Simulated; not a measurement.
Consider the following.

ZrSe2:
```yaml
crystal:
  lattice:
    - [3.69371, 0.00000, 0.00000]
    - [-1.84686, 3.19885, 0.00000]
    - [0.00000, 0.00000, 5.94742]
  atoms:
    - { symbol: Zr, position: [0.00000, 0.00000, 0.00000] }
    - { symbol: Se, position: [0.33333, 0.66667, 0.26627] }
    - { symbol: Se, position: [0.66667, 0.33333, 0.73373] }
```

This is the LDA-relaxed structure.

Problem. All from LDA in a plane-wave PAW code, unless another level is named. Estimate the electronic character.

Solution. metallic (no gap).

Problem. Predict the formation energy from the elements (no fitted shifts).

Solution. -1.35 eV/atom.

Problem. And the density of states at the Fermi level?

Solution. 0.05 states/eV per atom (mean over ±0.08 eV).

Problem. Give the gap with spin–orbit coupling.

Solution. none (metallic).

Space group P-3m1 (CdI2 type). The cell was relaxed with LDA under the symmetry of its start. No spin polarisation was allowed. A crystal of weakly bound layers computed without a dispersion correction: the cell and the soft elastic constants depend strongly on that. The measured gap is 1.18 eV (fundamental, indirect; temperature not stated; sources disagree; as given in Miłosz Rybak, Tomasz Woźniak, Magdalena Birowska et al., Nanomaterials (2022), arXiv:2210.12074), which this level misses. The references are the lowest solids computed at this level, not always the standard phases. Scalar-relativistic: spin–orbit coupling is off unless named, which matters more the heavier the elements.

Potentials: the later of the program's two PAW sets.
